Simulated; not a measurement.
Problem. SrO (rock salt, Fm-3m) is relaxed with PBE in a plane-wave PAW code. What lattice parameters of the conventional cell result?

Solution. a = 5.195 Å.

Problem. Is it a metal or does it have a gap at this level?

Solution. A gap of 3.33 eV, indirect.

Measured, for comparison: a (Å) 5.160 [room temperature; 300 K; as given in Juan A. Santana, Jaron T. Krogel, Paul R. C. Kent et al., The Journal of Chemical Physics (2016), arXiv:1608.06321] against 5.195. The calculation is for a static lattice.

Symmetry was held in the PBE relaxation. Spin–orbit coupling is left out wherever it is not named.

Potentials: the later of the program's two PAW sets.
